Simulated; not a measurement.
BaZrO3 (cubic perovskite, space group No. 221), LDA in a plane-wave PAW code, all energies at zero smearing, with the estimated change up to a 700 eV cutoff added, with one set of potentials and settings (totals compare only within such a set). Cell of 5 atoms (3 O, 1 Ba, 1 Zr): -11532.418 eV.

```json
[
 {"element": "O", "reference phase": "C2/m, 4 atoms in the cell, spin-polarised", "E (eV/atom)": "-552.6518"},
 {"element": "Ba", "reference phase": "Im-3m, 1 atoms in the cell", "E (eV/atom)": "-5779.5825"},
 {"element": "Zr", "reference phase": "P6/mmm, 3 atoms in the cell", "E (eV/atom)": "-4077.4793"}
]
```

Formation energy per atom, worked out: (-11532.418 − 3×(-552.6518) − 1×(-5779.5825) − 1×(-4077.4793))/5 = -3.480 eV/atom (-336 kJ per mol of atoms), at 0 K, without zero-point energy or fitted corrections.

Measured, for comparison: ΔH_f (eV/atom) -3.69 [room temperature; 298 K; as given in arXiv:1811.08952] against -3.48. The calculation is for a static lattice.

Space group Pm-3m (cubic perovskite). The cell was relaxed with LDA under the symmetry of its start. At this level the phase is dynamically unstable (imaginary phonons). No spin polarisation was allowed. The references are the lowest solids computed at this level, not always the standard phases (solids in place of the gases). Scalar-relativistic: spin–orbit coupling is off unless named, which matters more the heavier the elements.

Potentials: the later of the program's two PAW sets.
